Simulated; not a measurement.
**NH₃ (triplet): one geometry, many settings at distance H1–H2 along a hydrogen transfer = 0.964 Å**

Aim: run NH₃ (triplet) at one geometry under a spread of methods and options, and see what each costs and gives.

The runs use an electronic-structure code, Gaussian basis; the settings change from run to run.

7 further runs of the same task are left out: 7 that didn't finish.

## 1. The geometry

The geometry derives from fragments relaxed apart (PBE0/def2-TZVP) and kept rigid, so it is no stationary point. A hydrogen atom is moved between rigid fragments.

4 atoms, charge 0, spin multiplicity 3.

Atoms are counted from 1 here; the program's logs count them from 0.

Bond lengths: N3–H4 1.040 Å.

## 2. CCSD/def2-SVPD

in.yaml reads:

```yaml
crystal:
  periodic: [false, false, false]
  atoms:
    - {symbol: H, position_ang: [-2.096323, 0.059434, 0.000000]}
    - {symbol: H, position_ang: [-1.132323, 0.059434, 0.000000]}
    - {symbol: N, position_ang: [0.198677, 0.059434, 0.000000]}
    - {symbol: H, position_ang: [0.467759, -0.944792, 0.000000]}
basis:
  gaussian: {orbitals: def2-SVPD}
magnetization: {spin_polarized: true, initial_magnetization: 2}
hamiltonian: {xc: {name: B3LYP}}
correlation: {method: ccsd, electrons: outside_noble_gas}
```

Run with:

```sh
> dft run in.yaml --threads 1 --pin off --events-out ev --progress --plain --max-ram 2393MiB
```

Output:

```text
Functional definition: B3LYP
  name "B3LYP"
  cite "Stephens, Devlin, Chabalowski & Frisch, J. Phys. Chem. 98, 11623 (1994) doi:10.1021/j100096a001"
  cite "Becke, Phys. Rev. A 38, 3098 (1988) doi:10.1103/PhysRevA.38.3098"
  cite "Lee, Yang & Parr, Phys. Rev. B 37, 785 (1988) doi:10.1103/PhysRevB.37.785"
  cite "Vosko, Wilk & Nusair, Can. J. Phys. 58, 1200 (1980) doi:10.1139/p80-159"
  parameter a0 = 0.2
  parameter ax = 0.72
  parameter ac = 0.81
  exchange = (1 - a0 - ax)*slater_x + ax*b88_x + a0*exact_x
  correlation = (1 - ac)*vwn_rpa_c + ac*lyp_c
433 factors; integrals over basis functions are off by at most 1.4e-3 eV
mean field evaluation 1: about -1531.8331 eV, gradient 1.6e1 eV
mean field evaluation 2: about -1531.8314 eV, gradient 1.6e1 eV
mean field evaluation 4: about -1533.0451 eV, gradient 1.6e0 eV
mean field evaluation 8: about -1533.0671 eV, gradient 3.0e-2 eV
mean field evaluation 16: about -1533.0671 eV, gradient 6.1e-6 eV
mean field -1533.06713580 eV, -56.3391780904 hartree, gradient 6.1e-6 eV, S^2 2.014682; 0 other end points of the search recorded, 0 dependent functions left out
1 core orbitals not correlated: weight in the atoms' cores, before any rotation towards them, 1.000 or more for the frozen orbitals, at most 0.000 for the correlated occupied ones
reference -1523.45112951 eV, -55.9857963770 hartree; 5, 3 occupied and 38, 40 virtual orbitals, 433 factors
second order -4.59378062 eV of doubles, -0.20838430 eV of singles
cycle   1  -5.11217436 eV  change   -3.1e-1 eV  update   4.9e-2
cycle   2  -5.27221014 eV  change   -1.6e-1 eV  update   1.8e-2
cycle   3  -5.31244512 eV  change   -4.0e-2 eV  update   8.4e-3
cycle   4  -5.31483019 eV  change   -2.4e-3 eV  update   3.1e-3
cycle   5  -5.31490913 eV  change   -7.9e-5 eV  update   1.1e-3
cycle   6  -5.31507544 eV  change   -1.7e-4 eV  update   4.0e-4
cycle   7  -5.31514663 eV  change   -7.1e-5 eV  update   1.6e-4
cycle   8  -5.31515675 eV  change   -1.0e-5 eV  update   7.9e-5
cycle   9  -5.31514851 eV  change    8.2e-6 eV  update   4.1e-5
cycle  10  -5.31514874 eV  change   -2.2e-7 eV  update   1.9e-5
cycle  11  -5.31514931 eV  change   -5.7e-7 eV  update   9.9e-6
Total energy: -1528.76627882 eV, -56.1811245115 hartree
```

Run time: 1.1 s. Hardware: 1 thread of Arm Neoverse V1, shared host.

From the report: ⟨S²⟩ of the determinant 2.015 (pure triplet: 2.00); correlation -5.3151 eV; T1 0.013; largest double amplitude 0.05. The orbitals are Kohn-Sham ones, so correlation energy and T1 don't compare with those on Hartree-Fock orbitals.

## 3. CISD/cc-pVDZ

in.yaml reads:

```yaml
crystal:
  periodic: [false, false, false]
  atoms:
    - {symbol: H, position_ang: [-2.096323, 0.059434, 0.000000]}
    - {symbol: H, position_ang: [-1.132323, 0.059434, 0.000000]}
    - {symbol: N, position_ang: [0.198677, 0.059434, 0.000000]}
    - {symbol: H, position_ang: [0.467759, -0.944792, 0.000000]}
basis:
  gaussian: {orbitals: cc-pVDZ}
magnetization: {spin_polarized: false, initial_magnetization: 2}
correlation: {active_space: {ras: {orbitals: [3, 2, 23], electrons: 8, max_holes: 2, max_particles: 2}, fixed_orbitals: true}}
output: {forces: true}
```

The command is unchanged.

Output:

```text
Functional definition: HF
  name "HF"
  cite "Fock, Z. Phys. 61, 126 (1930) doi:10.1007/BF01340294"
  parent pbe
  exchange = exact_x
  correlation = 0
268 factors; integrals over basis functions are off by at most 1.3e-3 eV
mean field evaluation 1: about -1524.0558 eV, gradient 1.0e1 eV
mean field evaluation 2: about -1524.0558 eV, gradient 1.0e1 eV
mean field evaluation 4: about -1524.5984 eV, gradient 1.9e0 eV
mean field evaluation 8: about -1524.6752 eV, gradient 2.1e-1 eV
mean field -1524.67638598 eV, -56.0308237221 hartree, gradient 4.5e-6 eV, S^2 2.000000; 0 other end points of the search recorded, 0 dependent functions left out
reference -1524.67638598 eV, -56.0308237221 hartree; 6, 4 occupied and 23, 25 virtual orbitals, 268 factors
state -1529.57195608 eV, -56.2107326047 hartree
the calculation of the forces begins
Total energy: -1529.57195608 eV, -56.2107326047 hartree
Atom 0 at    -2.096323     0.059434     0.000000 Å, force     1.544909    -0.199900     0.000000 eV/Å
Atom 1 at    -1.132323     0.059434     0.000000 Å, force    -1.996738     0.076556    -0.000000 eV/Å
Atom 2 at     0.198677     0.059434     0.000000 Å, force     0.719530     0.450538     0.000000 eV/Å
Atom 3 at     0.467759    -0.944792     0.000000 Å, force    -0.267701    -0.327194     0.000000 eV/Å
Dipole moment:     0.100154    -0.300122    -0.000000 e Å
```

Run time: 0.81 s. Hardware: 1 thread of Arm Neoverse V1, shared host.

From the report: 23,106 determinants.

## 4. CASSCF(2,5)/6-31G*

Edit in.yaml of step 3 so:

```diff
@@ -8,5 +8,5 @@
 basis:
-  gaussian: {orbitals: cc-pVDZ}
+  gaussian: {orbitals: "6-31G*"}
 magnetization: {spin_polarized: false, initial_magnetization: 2}
-correlation: {active_space: {ras: {orbitals: [3, 2, 23], electrons: 8, max_holes: 2, max_particles: 2}, fixed_orbitals: true}}
-output: {forces: true}
+correlation: {active_space: {window: {electrons: 2, orbitals: 5}}}
+accuracy: high
```

Same command.

Output:

```text
Functional definition: HF
  name "HF"
  cite "Fock, Z. Phys. 61, 126 (1930) doi:10.1007/BF01340294"
  parent pbe
  exchange = exact_x
  correlation = 0
394 factors; integrals over basis functions are off by at most 4.9e-9 eV
mean field evaluation 1: about -1523.6871 eV, gradient 1.1e1 eV
mean field evaluation 2: about -1523.6869 eV, gradient 1.1e1 eV
mean field evaluation 4: about -1524.2237 eV, gradient 2.0e0 eV
mean field evaluation 8: about -1524.3093 eV, gradient 2.2e-1 eV
mean field -1524.31062755 eV, -56.0173823477 hartree, gradient 2.0e-8 eV, S^2 2.000000; 0 other end points of the search recorded, 0 dependent functions left out
reference -1524.31062755 eV, -56.0173823477 hartree; 6, 4 occupied and 15, 17 virtual orbitals, 394 factors
state -1524.42628835 eV, -56.0216328035 hartree
Total energy: -1524.42628835 eV, -56.0216328035 hartree
```

It took 0.33 s on 1 thread of Arm Neoverse V1, shared host.

From the report: 25 determinants; active occupations 1.00, 1.00, 0.00, 0.00, 0.00.

## 5. CCSD on ROHF/STO-3G

Edit in.yaml of step 4 so:

```diff
@@ -8,5 +8,6 @@
 basis:
-  gaussian: {orbitals: "6-31G*"}
+  gaussian: {orbitals: STO-3G}
 magnetization: {spin_polarized: false, initial_magnetization: 2}
-correlation: {active_space: {window: {electrons: 2, orbitals: 5}}}
-accuracy: high
+hamiltonian: {pseudopotentials: {relativity: none}}
+correlation: {method: ccsd, electrons: outside_noble_gas}
+output: {forces: true}
```

The command is unchanged.

Output:

```text
Functional definition: HF
  name "HF"
  cite "Fock, Z. Phys. 61, 126 (1930) doi:10.1007/BF01340294"
  parent pbe
  exchange = exact_x
  correlation = 0
98 factors; integrals over basis functions are off by at most 2.2e-5 eV
mean field evaluation 1: about -1504.4047 eV, gradient 4.6e0 eV
mean field evaluation 2: about -1504.4399 eV, gradient 4.7e0 eV
mean field evaluation 4: about -1504.7157 eV, gradient 1.2e0 eV
mean field evaluation 8: about -1504.7687 eV, gradient 1.1e-3 eV
mean field evaluation 16: about -1504.7284 eV, gradient 1.4e-1 eV
mean field -1504.76866028 eV, -55.2992282965 hartree, gradient 3.6e-6 eV, S^2 2.000000; 0 other end points of the search recorded, 0 dependent functions left out
1 core orbitals not correlated: weight in the atoms' cores, before any rotation towards them, 1.000 or more for the frozen orbitals, at most 0.000 for the correlated occupied ones
reference -1504.76866028 eV, -55.2992282965 hartree; 5, 3 occupied and 2, 4 virtual orbitals, 98 factors
second order -1.03354065 eV of doubles, -0.13216337 eV of singles
cycle   1  -1.56636847 eV  change   -3.9e-1 eV  update   5.6e-2
cycle   2  -1.81494494 eV  change   -2.5e-1 eV  update   2.8e-2
cycle   3  -1.83611379 eV  change   -2.1e-2 eV  update   1.2e-2
cycle   4  -1.84984629 eV  change   -1.4e-2 eV  update   4.6e-3
cycle   5  -1.84689157 eV  change    3.0e-3 eV  update   1.6e-3
cycle   6  -1.84817292 eV  change   -1.3e-3 eV  update   6.6e-4
cycle   7  -1.84844716 eV  change   -2.7e-4 eV  update   2.2e-4
cycle   8  -1.84817588 eV  change    2.7e-4 eV  update   7.0e-5
cycle   9  -1.84827640 eV  change   -1.0e-4 eV  update   1.8e-5
cycle  10  -1.84825713 eV  change    1.9e-5 eV  update   6.4e-6
cycle  11  -1.84825829 eV  change   -1.2e-6 eV  update   2.2e-6
cycle  12  -1.84825773 eV  change    5.6e-7 eV  update   7.8e-7
the calculation of the forces begins
Total energy: -1506.61691801 eV, -55.3671505153 hartree
Atom 0 at    -2.096323     0.059434     0.000000 Å, force     2.740182    -0.194632    -0.000000 eV/Å
Atom 1 at    -1.132323     0.059434     0.000000 Å, force    -4.556999     0.044523     0.000000 eV/Å
Atom 2 at     0.198677     0.059434     0.000000 Å, force     1.361060     3.290804    -0.000000 eV/Å
Atom 3 at     0.467759    -0.944792     0.000000 Å, force     0.455757    -3.140695    -0.000000 eV/Å
Dipole moment:     0.108535    -0.267641    -0.000000 e Å
```

It took 0.18 s on 1 thread of Arm Neoverse V1, shared host.

From the report: correlation -1.8483 eV; T1 0.034; largest double amplitude 0.10.

## 6. FCI/6-31G

Edit in.yaml of step 5 so:

```diff
@@ -8,6 +8,6 @@
 basis:
-  gaussian: {orbitals: STO-3G}
+  gaussian: {orbitals: 6-31G}
 magnetization: {spin_polarized: false, initial_magnetization: 2}
-hamiltonian: {pseudopotentials: {relativity: none}}
-correlation: {method: ccsd, electrons: outside_noble_gas}
+correlation: {method: fci, electrons: outside_noble_gas}
+accuracy: high
 output: {forces: true}
```

Launched as before.

Output:

```text
Functional definition: HF
  name "HF"
  cite "Fock, Z. Phys. 61, 126 (1930) doi:10.1007/BF01340294"
  parent pbe
  exchange = exact_x
  correlation = 0
343 factors; integrals over basis functions are off by at most 4.8e-9 eV
mean field evaluation 1: about -1523.2823 eV, gradient 1.0e1 eV
mean field evaluation 2: about -1523.2819 eV, gradient 1.0e1 eV
mean field evaluation 4: about -1523.8159 eV, gradient 2.0e0 eV
mean field evaluation 8: about -1523.9166 eV, gradient 1.6e-1 eV
mean field -1523.91759176 eV, -56.0029385488 hartree, gradient 4.6e-8 eV, S^2 2.000000; 0 other end points of the search recorded, 0 dependent functions left out
mean field evaluation 16: about -1523.5145 eV, gradient 8.9e0 eV
1 core orbitals not correlated: weight in the atoms' cores, before any rotation towards them, 1.000 or more for the frozen orbitals, at most 0.000 for the correlated occupied ones
reference -1523.91759176 eV, -56.0029385488 hartree; 5, 3 occupied and 9, 11 virtual orbitals, 343 factors
state -1527.18426307 eV, -56.1229865050 hartree
the calculation of the forces begins
Total energy: -1527.18426307 eV, -56.1229865050 hartree
Atom 0 at    -2.096323     0.059434     0.000000 Å, force     1.133554    -0.177006     0.000000 eV/Å
Atom 1 at    -1.132323     0.059434     0.000000 Å, force    -1.929590     0.174973    -0.000000 eV/Å
Atom 2 at     0.198677     0.059434     0.000000 Å, force     0.788030     0.676102     0.000000 eV/Å
Atom 3 at     0.467759    -0.944792     0.000000 Å, force     0.008006    -0.674069     0.000000 eV/Å
Dipole moment:     0.045091    -0.370165    -0.000000 e Å
```

Run time: 2.5 s. Hardware: 1 thread of Arm Neoverse V1, shared host.

From the report: 493,680 determinants, symmetry A''.

## 7. CISD/STO-3G

Edit in.yaml of step 6 so:

```diff
@@ -8,6 +8,4 @@
 basis:
-  gaussian: {orbitals: 6-31G}
+  gaussian: {orbitals: STO-3G}
 magnetization: {spin_polarized: false, initial_magnetization: 2}
-correlation: {method: fci, electrons: outside_noble_gas}
-accuracy: high
-output: {forces: true}
+correlation: {active_space: {ras: {orbitals: [3, 2, 2], electrons: 8, max_holes: 2, max_particles: 2}, fixed_orbitals: true}}
```

The command is unchanged.

Output:

```text
Functional definition: HF
  name "HF"
  cite "Fock, Z. Phys. 61, 126 (1930) doi:10.1007/BF01340294"
  parent pbe
  exchange = exact_x
  correlation = 0
98 factors; integrals over basis functions are off by at most 2.2e-5 eV
mean field evaluation 1: about -1504.4047 eV, gradient 4.6e0 eV
mean field evaluation 2: about -1504.4399 eV, gradient 4.7e0 eV
mean field evaluation 4: about -1504.7157 eV, gradient 1.2e0 eV
mean field evaluation 8: about -1504.7687 eV, gradient 1.1e-3 eV
mean field -1504.76866028 eV, -55.2992282965 hartree, gradient 3.6e-6 eV, S^2 2.000000; 0 other end points of the search recorded, 0 dependent functions left out
reference -1504.76866028 eV, -55.2992282965 hartree; 6, 4 occupied and 2, 4 virtual orbitals, 98 factors
state -1506.57445565 eV, -55.3655900523 hartree
Total energy: -1506.57445565 eV, -55.3655900523 hartree
```

Wall time 0.06 s (1 thread of Arm Neoverse V1, shared host).

From the report: 252 determinants.

## 8. MRCISD+Q(6,8)/6-31G

Edit in.yaml of step 7 so:

```diff
@@ -8,4 +8,4 @@
 basis:
-  gaussian: {orbitals: STO-3G}
+  gaussian: {orbitals: 6-31G}
 magnetization: {spin_polarized: false, initial_magnetization: 2}
-correlation: {active_space: {ras: {orbitals: [3, 2, 2], electrons: 8, max_holes: 2, max_particles: 2}, fixed_orbitals: true}}
+correlation: {method: fic_mrcisd_q, electrons: valence, active_space: {window: {electrons: 6, orbitals: 8}}}
```

The command is unchanged.

Output:

```text
Functional definition: HF
  name "HF"
  cite "Fock, Z. Phys. 61, 126 (1930) doi:10.1007/BF01340294"
  parent pbe
  exchange = exact_x
  correlation = 0
228 factors; integrals over basis functions are off by at most 7.0e-4 eV
mean field evaluation 1: about -1523.2823 eV, gradient 1.0e1 eV
mean field evaluation 2: about -1523.2819 eV, gradient 1.0e1 eV
mean field evaluation 4: about -1523.8159 eV, gradient 2.0e0 eV
mean field evaluation 8: about -1523.9166 eV, gradient 1.6e-1 eV
mean field -1523.91757030 eV, -56.0029377603 hartree, gradient 6.7e-6 eV, S^2 2.000000; 0 other end points of the search recorded, 0 dependent functions left out
reference -1523.91757030 eV, -56.0029377603 hartree; 6, 4 occupied and 9, 11 virtual orbitals, 228 factors
state -1525.93573123 eV, -56.0771038064 hartree
contracted CI cycle   1: correlation 0.00000000 eV, 0.0000000000 hartree, residual 9.02e0 eV
contracted CI cycle   2: correlation -1.14861426 eV, -0.0422107954 hartree, residual 1.96e0 eV
contracted CI cycle   3: correlation -1.20778823 eV, -0.0443853986 hartree, residual 5.87e-1 eV
contracted CI cycle   4: correlation -1.21303652 eV, -0.0445782699 hartree, residual 1.93e-1 eV
contracted CI cycle   5: correlation -1.21363573 eV, -0.0446002905 hartree, residual 6.05e-2 eV
contracted CI cycle   6: correlation -1.21369178 eV, -0.0446023502 hartree, residual 1.86e-2 eV
contracted CI cycle   7: correlation -1.21369640 eV, -0.0446025199 hartree, residual 5.51e-3 eV
contracted CI cycle   8: correlation -1.21369679 eV, -0.0446025345 hartree, residual 1.78e-3 eV
contracted CI cycle   9: correlation -1.21369684 eV, -0.0446025362 hartree, residual 5.62e-4 eV
state -1525.93573123 eV, -56.0771038064 hartree; corrected -1527.17451491 eV, -56.1226282668 hartree
Total energy: -1527.17451491 eV, -56.1226282668 hartree
```

Wall time 4.9 s (1 thread of Arm Neoverse V1, shared host).

From the report: 1,560 determinants; active occupations 1.97, 1.96, 1.00, 0.99, 0.04, 0.03, 0.01, 0.00.

## 9. CCSDT(Q) on ROHF/def2-mTZVP

Edit in.yaml of step 8 so:

```diff
@@ -8,4 +8,6 @@
 basis:
-  gaussian: {orbitals: 6-31G}
+  gaussian: {orbitals: def2-mTZVP}
 magnetization: {spin_polarized: false, initial_magnetization: 2}
-correlation: {method: fic_mrcisd_q, electrons: valence, active_space: {window: {electrons: 6, orbitals: 8}}}
+correlation: {method: ccsdt_q, electrons: outside_noble_gas}
+scf: {lower_state_search: light}
+output: {forces: true}
```

Same command.

Output:

```text
Functional definition: HF
  name "HF"
  cite "Fock, Z. Phys. 61, 126 (1930) doi:10.1007/BF01340294"
  parent pbe
  exchange = exact_x
  correlation = 0
433 factors; integrals over basis functions are off by at most 2.4e-7 eV
mean field evaluation 1: about -1524.1368 eV, gradient 1.2e1 eV
mean field evaluation 2: about -1524.1366 eV, gradient 1.2e1 eV
mean field evaluation 4: about -1524.8038 eV, gradient 2.4e0 eV
mean field evaluation 8: about -1524.8919 eV, gradient 2.4e-1 eV
mean field evaluation 16: about -1524.6999 eV, gradient 4.9e0 eV
mean field evaluation 32: about -1521.6212 eV, gradient 1.2e-2 eV
mean field -1524.89392513 eV, -56.0388181383 hartree, gradient 2.8e-6 eV, S^2 2.000000; 1 other end points of the search recorded, 0 dependent functions left out
mean field evaluation 64: about -1525.2994 eV, gradient 2.0e0 eV
determinant -1524.89392513 eV, -56.0388181383 hartree, with singles and doubles -1529.84592585 eV, -56.2208008081 hartree
determinant -1521.62125035 eV, -55.9185495586 hartree, with singles and doubles -1526.76085978 eV, -56.1074267214 hartree
1 core orbitals not correlated: weight in the atoms' cores, before any rotation towards them, 1.000 or more for the frozen orbitals, at most 0.000 for the correlated occupied ones
reference -1524.89392513 eV, -56.0388181383 hartree; 5, 3 occupied and 22, 24 virtual orbitals, 433 factors
second order -3.93119395 eV of doubles, -0.20428540 eV of singles
cycle   1  -4.62270937 eV  change   -4.8e-1 eV  update   7.3e-2
cycle   2  -4.97210636 eV  change   -3.5e-1 eV  update   3.5e-2
cycle   3  -5.06700156 eV  change   -9.5e-2 eV  update   2.3e-2
cycle   4  -5.05761060 eV  change    9.4e-3 eV  update   1.2e-2
cycle   5  -5.06997869 eV  change   -1.2e-2 eV  update   4.7e-3
cycle   6  -5.07145515 eV  change   -1.5e-3 eV  update   2.2e-3
cycle   7  -5.07015533 eV  change    1.3e-3 eV  update   1.1e-3
cycle   8  -5.07083263 eV  change   -6.8e-4 eV  update   5.5e-4
cycle   9  -5.07077830 eV  change    5.4e-5 eV  update   2.1e-4
cycle  10  -5.07060612 eV  change    1.7e-4 eV  update   8.7e-5
cycle  11  -5.07067415 eV  change   -6.8e-5 eV  update   3.5e-5
cycle  12  -5.07066641 eV  change    7.7e-6 eV  update   1.7e-5
cycle  13  -5.07068137 eV  change   -1.5e-5 eV  update   7.1e-6
cycle  14  -5.07068274 eV  change   -1.4e-6 eV  update   3.5e-6
cycle  15  -5.07067857 eV  change    4.2e-6 eV  update   1.7e-6
cycle  16  -5.07067760 eV  change    9.7e-7 eV  update   6.5e-7
perturbative correction -0.00523419 eV, -0.0001923531 hartree
the calculation of the forces begins
Total energy: -1529.96983692 eV, -56.2253544562 hartree
Atom 0 at    -2.096323     0.059434     0.000000 Å, force     0.902622    -0.131248    -0.000000 eV/Å
Atom 1 at    -1.132323     0.059434     0.000000 Å, force    -1.130080     0.003006     0.000000 eV/Å
Atom 2 at     0.198677     0.059434     0.000000 Å, force     0.446278     0.416149     0.000000 eV/Å
Atom 3 at     0.467759    -0.944792     0.000000 Å, force    -0.218820    -0.287906     0.000000 eV/Å
Dipole moment:     0.019242    -0.336020     0.000000 e Å
```

It took 30 s on 1 thread of Arm Neoverse V1, shared host; peak memory 0.41 GiB.

From the report: correlation -5.0759 eV; T1 0.048; largest double amplitude 0.07.

## 10. The runs in one table


| level | correlated | functions | energy (eV) | from FCI (meV) | time |
| --- | --- | --- | --- | --- | --- |
| CCSD/def2-SVPD (on B3LYP orbitals) | outside noble gas | 44 | -1528.7663 |  | 1.1 s |
| CISD/cc-pVDZ | outside noble gas | 29 | -1529.5720 |  | 0.81 s |
| CASSCF(2,5)/6-31G* |  | 21 | -1524.4263 |  | 0.33 s |
| CCSD on ROHF/STO-3G | outside noble gas | 8 | -1506.6169 |  | 0.18 s |
| FCI/6-31G | outside noble gas | 15 | -1527.1843 | 0.0 | 2.5 s |
| CISD/STO-3G | valence | 8 | -1506.5745 |  | 0.06 s |
| MRCISD+Q(6,8)/6-31G | valence | 15 | -1527.1745 |  | 4.9 s |
| CCSDT(Q) on ROHF/def2-mTZVP | outside noble gas | 28 | -1529.9698 |  | 30 s |

## 11. Outcome

| quantity | value |
| --- | --- |
| runs | 8 |
| quickest | CISD/STO-3G, 0.06 s |
| slowest | CCSDT(Q) on ROHF/def2-mTZVP, 30 s |

In words: Total energies in different bases, with other cores or another treatment of relativity can't be set against each other. CCSDT(Q) on ROHF/def2-mTZVP took 501 times as long as CISD/STO-3G; the jobs differ in more than the method.
